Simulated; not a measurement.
**The cluster Ta₂B₂: trial inputs and their diagnosis**

3 inputs were typed for the cluster Ta₂B₂. Each is run as it stands; the log then has to tell whether the result can be used.

Computed with an electronic-structure code, Gaussian basis. Level: the settings change from run to run.

1 further run of the same task is left out (set aside as unsound or not needed). Runs told in other sessions of the task aren't counted.

### Step 1. The relaxed structure

The geometry comes from an earlier relaxation with PBE0-D4 in a triple-zeta def2 set; it is a stationary point. Ta takes a core potential in def2 sets; no spin-orbit term is included.

4 atoms, charge 0, spin multiplicity 1.

Atoms are counted from 1 here; the program's logs count them from 0.

Bond lengths: Ta1–B3 2.040 Å, Ta1–B4 2.040 Å, Ta2–B3 2.040 Å, Ta2–B4 2.040 Å. Angles: B3–Ta1–B4 62.2°, B3–Ta2–B4 62.2°, Ta1–B3–Ta2 76.3°, Ta1–B4–Ta2 76.3°.

Geometry (Å):

```mol
B2Ta2
  3D, bonds by distance, orders not assigned

  4  4  0  0  0  0  0  0  0  0999 V2000
    1.0508    1.7124   -1.4692 Ta  0  0
   -1.1949    1.7466   -0.3257 Ta  0  0
    0.6397    2.1108    0.4891 B   0  0
    0.1776    0.2375   -0.3626 B   0  0
  1  3  8  0
  1  4  8  0
  2  3  8  0
  2  4  8  0
M  END
```

### Step 2. Input 1

in.yaml reads:

```yaml
crystal:
  periodic: [false, false, false]
  atoms:
    - {symbol: Ta, position_ang: [1.236611, 1.616158, -1.632793]}
    - {symbol: Ta, position_ang: [-1.147319, 1.651351, -0.157282]}
    - {symbol: B, position_ang: [0.724462, 1.987375, 0.621137]}
    - {symbol: B, position_ang: [0.176475, 0.343793, -0.359655]}
basis:
  gaussian: {orbitals: def2-TZVPD, fitting: {mean_field: cc-pVTZ-jkfit}, final_grid: {core_spheres: 8, valence_spheres: 7, degree: 23}}
hamiltonian: {xc: {name: PBE}}
scf: {lower_state_search: off}
```

The run is started by

```console
dft run in.yaml --threads 4 --pin off --events-out ev --progress --plain --max-ram 3916MiB
```

The log of the run:

```text
Functional definition: PBE
  name "PBE"
  cite "Perdew, Burke & Ernzerhof, Phys. Rev. Lett. 77, 3865 (1996) doi:10.1103/PhysRevLett.77.3865"
  parent pbe
  parameter kappa = 0.804
  parameter beta = 0.06672455060314922
  exchange = pbe_x(kappa = kappa, mu = beta*pi^2/3)
  correlation = pbe_c(beta = beta)
these checks for a lower state are left out or cut short: stability, starts, cluster_reference, orbital_swaps, neighbouring_geometries, increment
Error: <dir> the basis set cc-pVTZ-JKFIT has no functions for Ta
```

It took 0.05 s on 4 threads of Arm Neoverse V2, shared host.

**Diagnosis.** The program refused the input. The fitting set named has no entry for an element of this molecule. Cure: leave the fitting key out, or name a set that covers all elements and suits the basis. Its coordinates are also moved off the relaxed structure.

### Step 3. Input 2

in.yaml reads:

```yaml
crystal:
  periodic: [false, false, false]
  atoms:
    - {symbol: Ta, position_ang: [1.050770, 1.712407, -1.469161]}
    - {symbol: Ta, position_ang: [-1.194942, 1.746568, -0.325684]}
    - {symbol: B, position_ang: [0.639717, 2.110770, 0.489112]}
    - {symbol: B, position_ang: [0.177556, 0.237455, -0.362567]}
basis:
  gaussian: {orbitals: def2-mTZVPP}
hamiltonian: {xc: {name: B2PLYP}, dispersion: rvv10}
correlation: {diis_vectors: 4}
scf: {lower_state_search: full}
```

Same command.

The log of the run:

```text
Error: invalid value for `hamiltonian.dispersion`: this functional's text states its nonlocal part
```

Wall time 0.05 s (4 threads of Arm Neoverse V2, shared host).

**Diagnosis.** The program refused the input. The dispersion term doesn't go with the functional. Fix: leave the dispersion key out, or pick one that has parameters for this functional.

### Step 4. Input 3

in.yaml reads:

```yaml
crystal:
  periodic: [false, false, false]
  atoms:
    - {symbol: Ta, position_ang: [1.050770, 1.712407, -1.469161]}
    - {symbol: Ta, position_ang: [-1.194942, 1.746568, -0.325684]}
    - {symbol: B, position_ang: [0.639717, 2.110770, 0.489112]}
    - {symbol: B, position_ang: [0.177556, 0.237455, -0.362567]}
basis:
  gaussian: {orbitals: def2-TZVP}
total_charge: -1
magnetization: {spin_polarized: true, initial_magnetization: 2}
hamiltonian: {xc: {name: B97M-V}}
scf: {omitted_lower_state_checks: [starts]}
```

Launched as before.

The log of the run:

```text
Error: a molecule whose nuclei and cores have a total charge of 36 cannot have a net charge of -1 together with 2 unpaired electrons
```

It took 0.05 s on 4 threads of Arm Neoverse V2, shared host.

**Diagnosis.** Refused before any calculation. The number of unpaired electrons doesn't fit the electron count. Cure: make charge and initial_magnetization agree: an even electron count takes an even number of unpaired electrons.

### Step 5. How the tries ended

| input | level | ended | cause | time |
| --- | --- | --- | --- | --- |
| 1 | PBE/def2-TZVPD | refused | the fitting set named has no entry for an element of this molecule | 0.05 s |
| 2 | B2PLYP/def2-mTZVPP | refused | the dispersion term doesn't go with the functional | 0.05 s |
| 3 | B97M-V/def2-TZVP | refused | the number of unpaired electrons doesn't fit the electron count | 0.05 s |

In words: 3 refused. A refusal costs next to no computing time.
